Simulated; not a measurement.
# BeBH₃ (singlet): B2PLYP, RKS PBE0, RPA-PBE over a scan of the scale of all distances, 6-31G

Aim: run BeBH₃ (singlet) with these functionals over a scan of the scale of all distances, and hold them against the top wave-function level at the same points.

The runs use an electronic-structure code, Gaussian basis; 6-31G, all electrons in the functionals, frozen cores in the correlation of double hybrids and RPA.

To be run: B2PLYP, RKS PBE0, RPA-PBE, at 0.874; 1.000; 1.117; 1.315; 1.508; 1.753; 1.992; 2.369 (not every functional at every point).

19 further runs of the same task are left out: 6 for a known fault of the program, 10 that didn't finish, 3 set aside as unsound or not needed. Runs told in other sessions of the task aren't counted.

### 1 The geometry

The geometry derives from a PBE0/def2-TZVP stationary point (not a proven minimum). All distances are scaled together.

5 atoms, charge 0, spin multiplicity 1.

Atoms are counted from 1 here; the program's logs count them from 0.

Bond lengths: B1–Be2 1.873 Å, B1–H3 1.202 Å, B1–H4 1.202 Å, Be2–H5 1.341 Å. Angles: Be2–B1–H3 123.4°, Be2–B1–H4 123.4°, H3–B1–H4 113.2°, B1–Be2–H5 180.0°.

No dispersion term is added.

The geometry shown and the zero of energy belong to the point 1.000. The yardstick, FCI, and other wave-function levels (R restricted, U unrestricted, valence and pair active spaces) come from earlier runs.

### 2 B2PLYP, 0.874

File in.yaml:

```yaml
crystal:
  periodic: [false, false, false]
  atoms:
    - {symbol: B, position_ang: [0.000000, 0.000000, 0.718685]}
    - {symbol: Be, position_ang: [0.000000, 0.000000, -0.918458]}
    - {symbol: H, position_ang: [0.000000, 0.876780, 1.297147]}
    - {symbol: H, position_ang: [0.000000, -0.876780, 1.297147]}
    - {symbol: H, position_ang: [0.000000, 0.000000, -2.090692]}
basis:
  gaussian: {orbitals: 6-31G}
hamiltonian: {xc: {name: B2PLYP}}
correlation: {electrons: outside_noble_gas}
```

Run with:

```bash
$ dft run in.yaml --threads 1 --pin off --events-out ev --progress --plain --max-ram 2393MiB
```

The log of the run:

```text
Functional definition: B2PLYP
  name "B2PLYP"
  cite "Grimme, J. Chem. Phys. 124, 034108 (2006) doi:10.1063/1.2148954"
  cite "Becke, Phys. Rev. A 38, 3098 (1988) doi:10.1103/PhysRevA.38.3098"
  cite "Lee, Yang & Parr, Phys. Rev. B 37, 785 (1988) doi:10.1103/PhysRevB.37.785"
  parameter a = 0.53
  parameter c = 0.27
  exchange = (1 - a)*b88_x + a*exact_x
  correlation = (1 - c)*lyp_c + c*(mp2_os + mp2_ss)
347 factors; integrals over basis functions are off by at most 1.7e-4 eV
mean field evaluation 1: about -1119.3700 eV, gradient 1.1e1 eV
mean field evaluation 2: about -1119.3573 eV, gradient 1.1e1 eV
mean field evaluation 4: about -1119.7980 eV, gradient 5.0e-1 eV
mean field evaluation 8: about -1119.7989 eV, gradient 5.4e-4 eV
mean field -1119.79889759 eV, -41.1518504595 hartree, gradient 5.6e-6 eV, S^2 0.000000; 0 other end points of the search recorded, 0 dependent functions left out
2 core orbitals not correlated: weight in the atoms' cores, before any rotation towards them, 1.000 or more for the frozen orbitals, at most 0.000 for the correlated occupied ones
reference -1119.79902541 eV, -41.1518551567 hartree; 4, 4 occupied and 18, 18 virtual orbitals, 347 factors
second order -2.37542545 eV of doubles, -0.00000000 eV of singles
Total energy: -1120.44039028 eV, -41.1754248810 hartree
```

Run time: 0.58 s. Hardware: 1 thread of Arm Neoverse V1, shared host.

### 3 B2PLYP, 1.000

File in.yaml:

```yaml
crystal:
  periodic: [false, false, false]
  atoms:
    - {symbol: B, position_ang: [0.000000, 0.000000, 0.822294]}
    - {symbol: Be, position_ang: [0.000000, 0.000000, -1.050867]}
    - {symbol: H, position_ang: [0.000000, 1.003181, 1.484150]}
    - {symbol: H, position_ang: [0.000000, -1.003180, 1.484150]}
    - {symbol: H, position_ang: [0.000000, 0.000000, -2.392096]}
basis:
  gaussian: {orbitals: 6-31G}
hamiltonian: {xc: {name: B2PLYP}}
correlation: {electrons: outside_noble_gas}
```

The command is unchanged.

The log of the run, shortened:

```text
Functional definition: B2PLYP
  name "B2PLYP"
  cite "Grimme, J. Chem. Phys. 124, 034108 (2006) doi:10.1063/1.2148954"
  cite "Becke, Phys. Rev. A 38, 3098 (1988) doi:10.1103/PhysRevA.38.3098"
  cite "Lee, Yang & Parr, Phys. Rev. B 37, 785 (1988) doi:10.1103/PhysRevB.37.785"
[...]
347 factors; integrals over basis functions are off by at most 2.5e-4 eV
[...]
mean field -1121.19970205 eV, -41.2033290740 hartree, gradient 8.1e-6 eV, S^2 0.000000; 0 other end points of the search recorded, 0 dependent functions left out
2 core orbitals not correlated: weight in the atoms' cores, before any rotation towards them, 1.000 or more for the frozen orbitals, at most 0.000 for the correlated occupied ones
reference -1121.19983289 eV, -41.2033338820 hartree; 4, 4 occupied and 18, 18 virtual orbitals, 347 factors
second order -2.51132157 eV of doubles, -0.00000000 eV of singles
Total energy: -1121.87788971 eV, -41.2282520107 hartree
```

It took 0.58 s on 1 thread of Arm Neoverse V1, shared host.

### 4 B2PLYP, 1.117

File in.yaml:

```yaml
crystal:
  periodic: [false, false, false]
  atoms:
    - {symbol: B, position_ang: [0.000000, 0.000000, 0.918503]}
    - {symbol: Be, position_ang: [0.000000, 0.000000, -1.173818]}
    - {symbol: H, position_ang: [0.000000, 1.120553, 1.657796]}
    - {symbol: H, position_ang: [0.000000, -1.120553, 1.657796]}
    - {symbol: H, position_ang: [0.000000, 0.000000, -2.671971]}
basis:
  gaussian: {orbitals: 6-31G}
hamiltonian: {xc: {name: B2PLYP}}
correlation: {electrons: outside_noble_gas}
```

Same command.

The log of the run, shortened:

```text
Functional definition: B2PLYP
  name "B2PLYP"
  cite "Grimme, J. Chem. Phys. 124, 034108 (2006) doi:10.1063/1.2148954"
  cite "Becke, Phys. Rev. A 38, 3098 (1988) doi:10.1103/PhysRevA.38.3098"
  cite "Lee, Yang & Parr, Phys. Rev. B 37, 785 (1988) doi:10.1103/PhysRevB.37.785"
[...]
347 factors; integrals over basis functions are off by at most 3.1e-4 eV
[...]
mean field -1120.41132893 eV, -41.1743568961 hartree, gradient 1.2e-6 eV, S^2 0.000000; 0 other end points of the search recorded, 0 dependent functions left out
2 core orbitals not correlated: weight in the atoms' cores, before any rotation towards them, 1.000 or more for the frozen orbitals, at most 0.000 for the correlated occupied ones
reference -1120.41146643 eV, -41.1743619492 hartree; 4, 4 occupied and 18, 18 virtual orbitals, 347 factors
second order -2.69586845 eV of doubles, -0.00000000 eV of singles
Total energy: -1121.13935091 eV, -41.2011112105 hartree
```

Run time: 0.65 s. Hardware: 1 thread of Arm Neoverse V1, shared host.

From 1.000: +0.739 eV.

### 5 B2PLYP, 1.315

File in.yaml:

```yaml
crystal:
  periodic: [false, false, false]
  atoms:
    - {symbol: B, position_ang: [0.000000, 0.000000, 1.081317]}
    - {symbol: Be, position_ang: [0.000000, 0.000000, -1.381890]}
    - {symbol: H, position_ang: [0.000000, 1.319182, 1.951657]}
    - {symbol: H, position_ang: [0.000000, -1.319182, 1.951658]}
    - {symbol: H, position_ang: [0.000000, 0.000000, -3.145606]}
basis:
  gaussian: {orbitals: 6-31G}
hamiltonian: {xc: {name: B2PLYP}}
correlation: {electrons: outside_noble_gas}
```

Same command.

The log of the run, shortened:

```text
Functional definition: B2PLYP
  name "B2PLYP"
  cite "Grimme, J. Chem. Phys. 124, 034108 (2006) doi:10.1063/1.2148954"
  cite "Becke, Phys. Rev. A 38, 3098 (1988) doi:10.1103/PhysRevA.38.3098"
  cite "Lee, Yang & Parr, Phys. Rev. B 37, 785 (1988) doi:10.1103/PhysRevB.37.785"
[...]
347 factors; integrals over basis functions are off by at most 2.8e-4 eV
[...]
mean field -1117.24303795 eV, -41.0579243500 hartree, gradient 5.6e-7 eV, S^2 0.000000; 0 other end points of the search recorded, 0 dependent functions left out
2 core orbitals not correlated: weight in the atoms' cores, before any rotation towards them, 1.000 or more for the frozen orbitals, at most 0.000 for the correlated occupied ones
reference -1117.24318576 eV, -41.0579297819 hartree; 4, 4 occupied and 18, 18 virtual orbitals, 347 factors
second order -3.16703735 eV of doubles, -0.00000000 eV of singles
Total energy: -1118.09828584 eV, -41.0893541305 hartree
```

It took 0.51 s on 1 thread of Arm Neoverse V1, shared host.

From 1.000: +3.780 eV.

### 6 B2PLYP, 1.508

File in.yaml:

```yaml
crystal:
  periodic: [false, false, false]
  atoms:
    - {symbol: B, position_ang: [0.000000, 0.000000, 1.240020]}
    - {symbol: Be, position_ang: [0.000000, 0.000000, -1.584707]}
    - {symbol: H, position_ang: [0.000000, 1.512796, 2.238098]}
    - {symbol: H, position_ang: [0.000000, -1.512796, 2.238099]}
    - {symbol: H, position_ang: [0.000000, 0.000000, -3.607280]}
basis:
  gaussian: {orbitals: 6-31G}
magnetization: {spin_polarized: true, initial_magnetization: 0}
hamiltonian: {xc: {name: B2PLYP}}
correlation: {electrons: outside_noble_gas}
```

Launched as before.

The log of the run, shortened:

```text
Functional definition: B2PLYP
  name "B2PLYP"
  cite "Grimme, J. Chem. Phys. 124, 034108 (2006) doi:10.1063/1.2148954"
  cite "Becke, Phys. Rev. A 38, 3098 (1988) doi:10.1103/PhysRevA.38.3098"
  cite "Lee, Yang & Parr, Phys. Rev. B 37, 785 (1988) doi:10.1103/PhysRevB.37.785"
[...]
347 factors; integrals over basis functions are off by at most 2.6e-4 eV
[...]
mean field -1113.67118344 eV, -40.9266611180 hartree, gradient 2.4e-6 eV, S^2 0.074747; 7 other end points of the search recorded, 0 dependent functions left out
2 core orbitals not correlated: weight in the atoms' cores, before any rotation towards them, 1.000 or more for the frozen orbitals, at most 0.000 for the correlated occupied ones
reference -1113.67134154 eV, -40.9266669281 hartree; 4, 4 occupied and 18, 18 virtual orbitals, 347 factors
second order -3.73331519 eV of doubles, -0.00000000 eV of singles
Total energy: -1114.67933664 eV, -40.9637100649 hartree
```

Wall time 2.3 s (1 thread of Arm Neoverse V1, shared host).

From the report: ⟨S²⟩ of the determinant 0.075 (pure singlet: 0.00).

From 1.000: +7.199 eV.

### 7 B2PLYP, 1.753

File in.yaml:

```yaml
crystal:
  periodic: [false, false, false]
  atoms:
    - {symbol: B, position_ang: [0.000000, 0.000000, 1.441482]}
    - {symbol: Be, position_ang: [0.000000, 0.000000, -1.842169]}
    - {symbol: H, position_ang: [0.000000, 1.758576, 2.601715]}
    - {symbol: H, position_ang: [0.000000, -1.758575, 2.601715]}
    - {symbol: H, position_ang: [0.000000, 0.000000, -4.193344]}
basis:
  gaussian: {orbitals: 6-31G}
magnetization: {spin_polarized: true, initial_magnetization: 0}
hamiltonian: {xc: {name: B2PLYP}}
correlation: {electrons: outside_noble_gas}
```

Same command.

The log of the run, shortened:

```text
Functional definition: B2PLYP
  name "B2PLYP"
  cite "Grimme, J. Chem. Phys. 124, 034108 (2006) doi:10.1063/1.2148954"
  cite "Becke, Phys. Rev. A 38, 3098 (1988) doi:10.1103/PhysRevA.38.3098"
  cite "Lee, Yang & Parr, Phys. Rev. B 37, 785 (1988) doi:10.1103/PhysRevB.37.785"
[...]
347 factors; integrals over basis functions are off by at most 2.6e-4 eV
[...]
mean field -1110.67127318 eV, -40.8164164495 hartree, gradient 4.3e-6 eV, S^2 1.298247; 8 other end points of the search recorded, 0 dependent functions left out
2 core orbitals not correlated: weight in the atoms' cores, before any rotation towards them, 1.000 or more for the frozen orbitals, at most 0.000 for the correlated occupied ones
reference -1110.67144165 eV, -40.8164226406 hartree; 4, 4 occupied and 18, 18 virtual orbitals, 347 factors
second order -2.48375691 eV of doubles, -0.00000000 eV of singles
Total energy: -1111.34205602 eV, -40.8410672641 hartree
```

It took 2.9 s on 1 thread of Arm Neoverse V1, shared host.

From the report: ⟨S²⟩ of the determinant 1.298 (pure singlet: 0.00). The determinant of B2PLYP (⟨S²⟩ 1.30) is far from a pure spin state, so its energy mixes those of several spin states; that is harmless only where they are near-degenerate.

From 1.000: +10.536 eV.

### 8 B2PLYP, 1.992

File in.yaml:

```yaml
crystal:
  periodic: [false, false, false]
  atoms:
    - {symbol: B, position_ang: [0.000000, 0.000000, 1.638010]}
    - {symbol: Be, position_ang: [0.000000, 0.000000, -2.093327]}
    - {symbol: H, position_ang: [0.000000, 1.998336, 2.956427]}
    - {symbol: H, position_ang: [0.000000, -1.998335, 2.956427]}
    - {symbol: H, position_ang: [0.000000, 0.000000, -4.765055]}
basis:
  gaussian: {orbitals: 6-31G}
magnetization: {spin_polarized: true, initial_magnetization: 0}
hamiltonian: {xc: {name: B2PLYP}}
correlation: {electrons: outside_noble_gas}
```

The command is unchanged.

The log of the run, shortened:

```text
Functional definition: B2PLYP
  name "B2PLYP"
  cite "Grimme, J. Chem. Phys. 124, 034108 (2006) doi:10.1063/1.2148954"
  cite "Becke, Phys. Rev. A 38, 3098 (1988) doi:10.1103/PhysRevA.38.3098"
  cite "Lee, Yang & Parr, Phys. Rev. B 37, 785 (1988) doi:10.1103/PhysRevB.37.785"
[...]
347 factors; integrals over basis functions are off by at most 2.7e-4 eV
[...]
mean field -1109.42122898 eV, -40.7704781724 hartree, gradient 5.2e-6 eV, S^2 1.669830; 14 other end points of the search recorded, 0 dependent functions left out
2 core orbitals not correlated: weight in the atoms' cores, before any rotation towards them, 1.000 or more for the frozen orbitals, at most 0.000 for the correlated occupied ones
reference -1109.42141503 eV, -40.7704850094 hartree; 4, 4 occupied and 18, 18 virtual orbitals, 347 factors
second order -2.01861597 eV of doubles, -0.00000000 eV of singles
Total energy: -1109.96644134 eV, -40.7905143569 hartree
```

Wall time 3.7 s (1 thread of Arm Neoverse V1, shared host).

From the report: ⟨S²⟩ of the determinant 1.670 (pure singlet: 0.00). The determinant of B2PLYP (⟨S²⟩ 1.67) is far from a pure spin state, so its energy mixes those of several spin states; that is harmless only where they are near-degenerate.

From 1.000: +11.911 eV.

### 9 B2PLYP, 2.369

File in.yaml:

```yaml
crystal:
  periodic: [false, false, false]
  atoms:
    - {symbol: B, position_ang: [0.000000, 0.000000, 1.948015]}
    - {symbol: Be, position_ang: [0.000000, 0.000000, -2.489503]}
    - {symbol: H, position_ang: [0.000000, 2.376535, 3.515952]}
    - {symbol: H, position_ang: [0.000000, -2.376534, 3.515952]}
    - {symbol: H, position_ang: [0.000000, 0.000000, -5.666875]}
basis:
  gaussian: {orbitals: 6-31G}
magnetization: {spin_polarized: true, initial_magnetization: 0}
hamiltonian: {xc: {name: B2PLYP}}
correlation: {electrons: outside_noble_gas}
```

The command is unchanged.

The log of the run, shortened:

```text
Functional definition: B2PLYP
  name "B2PLYP"
  cite "Grimme, J. Chem. Phys. 124, 034108 (2006) doi:10.1063/1.2148954"
  cite "Becke, Phys. Rev. A 38, 3098 (1988) doi:10.1103/PhysRevA.38.3098"
  cite "Lee, Yang & Parr, Phys. Rev. B 37, 785 (1988) doi:10.1103/PhysRevB.37.785"
[...]
347 factors; integrals over basis functions are off by at most 3.2e-4 eV
[...]
mean field -1108.72273789 eV, -40.7448090980 hartree, gradient 1.8e-6 eV, S^2 1.853959; 11 other end points of the search recorded, 0 dependent functions left out
2 core orbitals not correlated: weight in the atoms' cores, before any rotation towards them, 1.000 or more for the frozen orbitals, at most 0.000 for the correlated occupied ones
reference -1108.72294908 eV, -40.7448168592 hartree; 4, 4 occupied and 18, 18 virtual orbitals, 347 factors
second order -1.85889651 eV of doubles, -0.00000000 eV of singles
Total energy: -1109.22485114 eV, -40.7632614196 hartree
```

Wall time 3.3 s (1 thread of Arm Neoverse V1, shared host).

From the report: ⟨S²⟩ of the determinant 1.854 (pure singlet: 0.00). The determinant of B2PLYP (⟨S²⟩ 1.85) is far from a pure spin state, so its energy mixes those of several spin states; that is harmless only where they are near-degenerate.

From 1.000: +12.653 eV.

### 10 RKS PBE0, 1.508

File in.yaml:

```yaml
crystal:
  periodic: [false, false, false]
  atoms:
    - {symbol: B, position_ang: [0.000000, 0.000000, 1.240020]}
    - {symbol: Be, position_ang: [0.000000, 0.000000, -1.584707]}
    - {symbol: H, position_ang: [0.000000, 1.512796, 2.238098]}
    - {symbol: H, position_ang: [0.000000, -1.512796, 2.238099]}
    - {symbol: H, position_ang: [0.000000, 0.000000, -3.607280]}
basis:
  gaussian: {orbitals: 6-31G}
hamiltonian: {xc: {name: PBE0}}
```

Launched as before.

The log of the run:

```text
Functional definition: PBE0
  name "PBE0"
  cite "Adamo & Barone, J. Chem. Phys. 110, 6158 (1999) doi:10.1063/1.478522"
  cite "Perdew, Burke & Ernzerhof, Phys. Rev. Lett. 77, 3865 (1996) doi:10.1103/PhysRevLett.77.3865"
  parent pbe
  parameter a = 0.25
  parameter kappa = 0.804
  parameter beta = 0.06672455060314922
  exchange = (1 - a)*pbe_x(kappa = kappa, mu = beta*pi^2/3) + a*exact_x
  correlation = pbe_c(beta = beta)
347 factors; integrals over basis functions are off by at most 2.6e-4 eV
mean field evaluation 1: about -1114.0354 eV, gradient 1.1e1 eV
mean field evaluation 2: about -1114.1058 eV, gradient 1.1e1 eV
mean field evaluation 4: about -1114.8939 eV, gradient 8.4e-1 eV
mean field evaluation 8: about -1114.8890 eV, gradient 9.2e-3 eV
mean field -1114.88899231 eV, -40.9714147685 hartree, gradient 5.4e-6 eV, S^2 0.000000; 0 other end points of the search recorded, 0 dependent functions left out
reference -1114.88901741 eV, -40.9714156909 hartree; 6, 6 occupied and 18, 18 virtual orbitals, 347 factors
Total energy: -1114.88901741 eV, -40.9714156909 hartree
```

Run time: 0.4 s. Hardware: 1 thread of Arm Neoverse V1, shared host.

### 11 RKS PBE0, 1.753

File in.yaml:

```yaml
crystal:
  periodic: [false, false, false]
  atoms:
    - {symbol: B, position_ang: [0.000000, 0.000000, 1.441482]}
    - {symbol: Be, position_ang: [0.000000, 0.000000, -1.842169]}
    - {symbol: H, position_ang: [0.000000, 1.758576, 2.601715]}
    - {symbol: H, position_ang: [0.000000, -1.758575, 2.601715]}
    - {symbol: H, position_ang: [0.000000, 0.000000, -4.193344]}
basis:
  gaussian: {orbitals: 6-31G}
hamiltonian: {xc: {name: PBE0}}
```

Same command.

The log of the run:

```text
Functional definition: PBE0
  name "PBE0"
  cite "Adamo & Barone, J. Chem. Phys. 110, 6158 (1999) doi:10.1063/1.478522"
  cite "Perdew, Burke & Ernzerhof, Phys. Rev. Lett. 77, 3865 (1996) doi:10.1103/PhysRevLett.77.3865"
  parent pbe
  parameter a = 0.25
  parameter kappa = 0.804
  parameter beta = 0.06672455060314922
  exchange = (1 - a)*pbe_x(kappa = kappa, mu = beta*pi^2/3) + a*exact_x
  correlation = pbe_c(beta = beta)
347 factors; integrals over basis functions are off by at most 2.6e-4 eV
mean field evaluation 1: about -1108.8074 eV, gradient 1.6e1 eV
mean field evaluation 2: about -1104.3530 eV, gradient 2.7e1 eV
mean field evaluation 4: about -1110.7493 eV, gradient 6.7e0 eV
mean field evaluation 8: about -1111.1650 eV, gradient 1.7e-1 eV
mean field evaluation 16: about -1111.1653 eV, gradient 1.7e-5 eV
mean field -1111.16527524 eV, -40.8345706902 hartree, gradient 1.6e-5 eV, S^2 0.000000; 0 other end points of the search recorded, 0 dependent functions left out
reference -1111.16530189 eV, -40.8345716694 hartree; 6, 6 occupied and 18, 18 virtual orbitals, 347 factors
Total energy: -1111.16530189 eV, -40.8345716694 hartree
```

It took 0.43 s on 1 thread of Arm Neoverse V1, shared host.

### 12 RKS PBE0, 1.992

File in.yaml:

```yaml
crystal:
  periodic: [false, false, false]
  atoms:
    - {symbol: B, position_ang: [0.000000, 0.000000, 1.638010]}
    - {symbol: Be, position_ang: [0.000000, 0.000000, -2.093327]}
    - {symbol: H, position_ang: [0.000000, 1.998336, 2.956427]}
    - {symbol: H, position_ang: [0.000000, -1.998335, 2.956427]}
    - {symbol: H, position_ang: [0.000000, 0.000000, -4.765055]}
basis:
  gaussian: {orbitals: 6-31G}
hamiltonian: {xc: {name: PBE0}}
```

Same command.

The log of the run:

```text
Functional definition: PBE0
  name "PBE0"
  cite "Adamo & Barone, J. Chem. Phys. 110, 6158 (1999) doi:10.1063/1.478522"
  cite "Perdew, Burke & Ernzerhof, Phys. Rev. Lett. 77, 3865 (1996) doi:10.1103/PhysRevLett.77.3865"
  parent pbe
  parameter a = 0.25
  parameter kappa = 0.804
  parameter beta = 0.06672455060314922
  exchange = (1 - a)*pbe_x(kappa = kappa, mu = beta*pi^2/3) + a*exact_x
  correlation = pbe_c(beta = beta)
347 factors; integrals over basis functions are off by at most 2.7e-4 eV
mean field evaluation 1: about -1103.1114 eV, gradient 2.2e1 eV
mean field evaluation 2: about -1046.9143 eV, gradient 5.8e1 eV
mean field evaluation 4: about -1105.1707 eV, gradient 1.5e1 eV
mean field evaluation 8: about -1108.3665 eV, gradient 4.0e0 eV
mean field evaluation 16: about -1108.5319 eV, gradient 1.3e-5 eV
mean field -1108.53190743 eV, -40.7377962083 hartree, gradient 1.3e-5 eV, S^2 0.000000; 0 other end points of the search recorded, 0 dependent functions left out
reference -1108.53193682 eV, -40.7377972881 hartree; 6, 6 occupied and 18, 18 virtual orbitals, 347 factors
Total energy: -1108.53193682 eV, -40.7377972881 hartree
```

It took 0.46 s on 1 thread of Arm Neoverse V1, shared host.

### 13 RKS PBE0, 2.369

File in.yaml:

```yaml
crystal:
  periodic: [false, false, false]
  atoms:
    - {symbol: B, position_ang: [0.000000, 0.000000, 1.948015]}
    - {symbol: Be, position_ang: [0.000000, 0.000000, -2.489503]}
    - {symbol: H, position_ang: [0.000000, 2.376535, 3.515952]}
    - {symbol: H, position_ang: [0.000000, -2.376534, 3.515952]}
    - {symbol: H, position_ang: [0.000000, 0.000000, -5.666875]}
basis:
  gaussian: {orbitals: 6-31G}
hamiltonian: {xc: {name: PBE0}}
```

Same command.

The log of the run:

```text
Functional definition: PBE0
  name "PBE0"
  cite "Adamo & Barone, J. Chem. Phys. 110, 6158 (1999) doi:10.1063/1.478522"
  cite "Perdew, Burke & Ernzerhof, Phys. Rev. Lett. 77, 3865 (1996) doi:10.1103/PhysRevLett.77.3865"
  parent pbe
  parameter a = 0.25
  parameter kappa = 0.804
  parameter beta = 0.06672455060314922
  exchange = (1 - a)*pbe_x(kappa = kappa, mu = beta*pi^2/3) + a*exact_x
  correlation = pbe_c(beta = beta)
347 factors; integrals over basis functions are off by at most 3.2e-4 eV
mean field evaluation 1: about -1096.3570 eV, gradient 2.5e1 eV
mean field evaluation 2: about -1038.1615 eV, gradient 6.5e1 eV
mean field evaluation 4: about -1096.4747 eV, gradient 2.2e1 eV
mean field evaluation 8: about -1098.7027 eV, gradient 1.7e1 eV
mean field evaluation 16: about -1106.0470 eV, gradient 1.6e-5 eV
mean field -1106.04704465 eV, -40.6464791852 hartree, gradient 1.8e-5 eV, S^2 0.000000; 0 other end points of the search recorded, 0 dependent functions left out
reference -1106.04707639 eV, -40.6464803517 hartree; 6, 6 occupied and 18, 18 virtual orbitals, 347 factors
Total energy: -1106.04707639 eV, -40.6464803517 hartree
```

Wall time 0.46 s (1 thread of Arm Neoverse V1, shared host).

(Part 1 of 2 ends here.)
